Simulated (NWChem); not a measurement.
# OCS (carbonyl sulfide): HSE06 (ITYH form)/x2c-TZVPall-2c (DKH3)

Aim: the vertical ionisation energy of OCS (carbonyl sulfide) at HSE06 (ITYH form)/x2c-TZVPall-2c (DKH3), from 2 runs. 

Program for the calculation: NWChem 7.3.0.

**Experimental background.**

Microwave absorption spectroscopy gives ground-state bond lengths of $116 \pm 2$ pm for O–C and $156 \pm 3$ pm for C–S, quoted from earlier work [4]. These margins are unusually wide for microwave work on so small a molecule.

Laser-induced electron diffraction images the molecule within femtoseconds of ionization. For a cold beam of nearly pure ground-state OCS, a fit of scattering theory to the data gives $115 \pm 3$ pm for O–C and $155 \pm 4$ pm for C–S [4]. Both agree with the microwave values within the uncertainties. Freeing the O–S distance in the fit gives 270 pm, which the source takes as a linear molecule without sign of stretching [4].

Infrared spectroscopy of ices gives band positions for OCS in condensed surroundings. The C–O stretch lies at $2049\ \mathrm{cm^{-1}}$ in solid OCS on compact amorphous solid water at 10 K [2], and near $2040\ \mathrm{cm^{-1}}$ for OCS formed in irradiated CO:H$_2$S ice at 6 and 25 K [3]. In irradiated $^{13}$C$^{18}$O:CS$_2$ ice at 7 K, $^{18}$O$^{13}$CS is clearly identified at $1955\ \mathrm{cm^{-1}}$, whereas the $^{18}$OCS feature at $2009\ \mathrm{cm^{-1}}$ overlaps with C$_3$S$_2$ bands [3]. A band at $860\ \mathrm{cm^{-1}}$, seen when OCS and H atoms are codeposited on the water ice at 10 K, is assigned to the C–S stretch [2]. A harmonic calculation on the free molecule should place the C–O stretch higher, because anharmonicity lowers the fundamental by roughly $30\ \mathrm{cm^{-1}}$ and the ice lowers it further.

Infrared measurements in liquid argon give complexation enthalpies, from which energies for the isolated tetrel-bonded complexes are derived with large computed solvation, thermal and zero-point corrections: $-14.1 \pm 0.9$ kJ/mol with trimethylamine and $-13.6 \pm 1.2$ kJ/mol with dimethyl ether [1]. The difference lies within the uncertainties.

The experimental dipole moment, quoted from earlier work, is 0.715 D, described as pointing from O to S [1].

Sources

[1] "A Combined Experimental/Quantum-Chemical Study of Tetrel, Pnictogen, and Chalcogen Bonds of Linear Triatomic Molecules" (2021, doi:10.3390/molecules26226767)
[2] "Successive H-atom addition to solid OCS on compact amorphous solid water" (2021, arXiv:2109.02296)
[3] "Ice origins of OCS and chemistry of CS2-bearing ice mantles" (2024, arXiv:2410.07736)
[4] "Atomic-resolution imaging of carbonyl sulfide by laser-induced electron diffraction" (2019, arXiv:1905.03541)

The runs below aren't set against these values.

### Step 1. Starting point

OCS has 3 atoms, charge 0, and is taken as a singlet. SMILES: `O=C=S`. The shape is that of a GFN2-xTB optimisation.

Bond lengths: O1–C2 1.154 Å, C2–S3 1.538 Å. Angles: O1–C2–S3 179.7°.

### Step 2. A single-point energy at HSE06 (ITYH form)/x2c-TZVPall-2c (DKH3)

Contents of cos.nw:

```
start cos
title "COS"
memory 2200 mb
geometry units angstrom noautosym nocenter noautoz
  O     0.917690    0.682680    0.579560
  C     0.092740    0.066300    0.058350
  S    -1.010430   -0.748980   -0.637910
end
basis "ao basis" spherical bse
  * library x2c-TZVPall-2c
end
relativistic
  douglas-kroll dk3
end
dft
  xc xpbe96 1.0 xcampbe96 -0.25 cpbe96 1.0 srhfexch 0.25
  cam 0.11 cam_alpha 0.0 cam_beta 1.0
  mult 1
  grid fine
  direct
  mulliken
end
task dft energy
```

Launch:

```sh
$ nwchem cos.nw > cos.out
```

The program printed:

```text
[...]
          Wavefunction type:  closed shell.
          No. of atoms     :     3
          No. of electrons :    30
[...]
          Charge           :     0
          Spin multiplicity:     1
[...]
          AO basis - number of functions:   102
[...]
              XC Information
              --------------
                     Hartree-Fock (Exact) Exchange  0.250
          PerdewBurkeErnzerhof Exchange Functional  1.000
                     CAM-PBE96 Exchange Functional -0.250
            Perdew 1991 LDA Correlation Functional  1.000 local
           PerdewBurkeErnz. Correlation Functional  1.000 non-local
[...]
 WARNING : Found     3 linear dependencies
 S eigenvalue threshold:     1.00000E-05
[...]
 d= 0,ls=0.0,diis     1   -512.4326788120 -5.93D+02  8.54D-03  1.13D+00    15.7
[...]
 d= 0,ls=0.0,diis     9   -512.5481388781 -8.61D-07  2.65D-06  5.91D-07    83.0
         Total DFT energy =     -512.548138878073
      One electron energy =     -864.700160841929
           Coulomb energy =      311.565082503162
    Exchange-Corr. energy =      -39.600945970820
 Nuclear repulsion energy =       80.187885431514
[...]
      Total Density - Mulliken Population Analysis
     ---------------------------------------------
    Atom       Charge   Shell Charges
 -----------   ------   -------------------------------------------------------
    1 O    8     8.14   0.80  1.17  0.61  0.93  0.30  1.87  1.77  0.66  0.00  0.03  0.00
    2 C    6     5.72   0.86  1.11  0.60  0.45 -0.00  1.23  1.06  0.21  0.04  0.14  0.02
    3 S   16    16.14   2.01  0.47  1.48  1.11  0.75  1.99  1.99  1.80  0.77  2.39  1.26  0.04  0.07  0.01
[...]
```

Wall time 84 s (1 thread of AMD EPYC 7B13 (Zen 3), shared host); peak memory 0.11 GiB.

### Step 3. The doublet cation

Contents of work.nw:

```
start work
memory stack 880 mb heap 220 mb global 1100 mb
charge 1

geometry noautosym nocenter noautoz
   O      0.917690     0.682680     0.579560
   C      0.092740     0.066300     0.058350
   S     -1.010430    -0.748980    -0.637910
end

basis spherical bse
   * library x2c-TZVPall-2c
end

relativistic
   douglas-kroll dk3
end

dft
   xc xpbe96 1.0 xcampbe96 -0.25 cpbe96 1.0 srhfexch 0.25
   cam 0.11 cam_alpha 0.0 cam_beta 1.0
   mult 2
   grid fine
   direct
   maxiter 150
   mulliken
   print medium
end

task dft energy
```

Launch:

```sh
$ nwchem work.nw > work.out
```

The program printed:

```text
[...]
          Wavefunction type:  spin polarized.
          No. of atoms     :     3
          No. of electrons :    29
[...]
          Charge           :     1
          Spin multiplicity:     2
[...]
          AO basis - number of functions:   102
[...]
              XC Information
              --------------
                     Hartree-Fock (Exact) Exchange  0.250
          PerdewBurkeErnzerhof Exchange Functional  1.000
                     CAM-PBE96 Exchange Functional -0.250
            Perdew 1991 LDA Correlation Functional  1.000 local
           PerdewBurkeErnz. Correlation Functional  1.000 non-local
[...]
 WARNING : Found     3 linear dependencies
 S eigenvalue threshold:     1.00000E-05
[...]
 d= 0,ls=0.0,diis     1   -511.9616828005 -5.92D+02  6.82D-03  8.40D-01    15.9
[...]
 d= 0,ls=0.0,diis    12   -512.1333163935 -1.40D-07  5.50D-07  8.24D-08   111.5
[...]
         Total DFT energy =     -512.133316393518
      One electron energy =     -855.125205281294
           Coulomb energy =      302.068173205871
    Exchange-Corr. energy =      -39.264169749609
 Nuclear repulsion energy =       80.187885431514
[...]
      Total Density - Mulliken Population Analysis
     ---------------------------------------------
    Atom       Charge   Shell Charges
 -----------   ------   -------------------------------------------------------
    1 O    8     7.88   0.80  1.17  0.63  0.96  0.29  1.82  1.70  0.48  0.01  0.03  0.00
    2 C    6     5.60   0.86  1.11  0.59  0.47 -0.02  1.24  1.07  0.09  0.04  0.12  0.02
    3 S   16    15.52   2.01  0.47  1.48  1.20  0.75  1.98  1.99  1.80  0.74  2.23  0.75  0.05  0.08  0.01
[...]
      <S2> =      0.7678 (Exact =     0.7500)
[...]
```

It took 1.9 min on 1 thread of AMD EPYC 7B13 (Zen 3), shared host; peak memory 0.11 GiB.

### Step 4. Summary of results

Level: HSE06 (ITYH form)/x2c-TZVPall-2c (DKH3).

| quantity | value |
| --- | --- |
| singlet OCS: total energy | -512.54814 Eh |
| singlet OCS: dipole moment | 0.82 D |
| singlet OCS: HOMO energy | -8.29 eV |
| singlet OCS: LUMO energy | -1.13 eV |
| singlet OCS: HOMO–LUMO gap | 7.16 eV |
| doublet cation: total energy | -512.13332 Eh |
| doublet cation: HOMO energy (highest over α and β) | -16.21 eV |
| doublet cation: LUMO energy (lowest over α and β) | -14.25 eV |
| doublet cation: ⟨S²⟩ | 0.768 |
| vertical ionisation energy (to the doublet cation) | 11.288 eV |

In words: Removing an electron at fixed nuclei costs 11.29 eV (260 kcal/mol). The negative HOMO energy of the first species, 8.29 eV, lies 3.00 eV below that difference. Mulliken charges (singlet OCS) run from -0.14 on O1 to +0.28 on C2; they depend strongly on the basis.
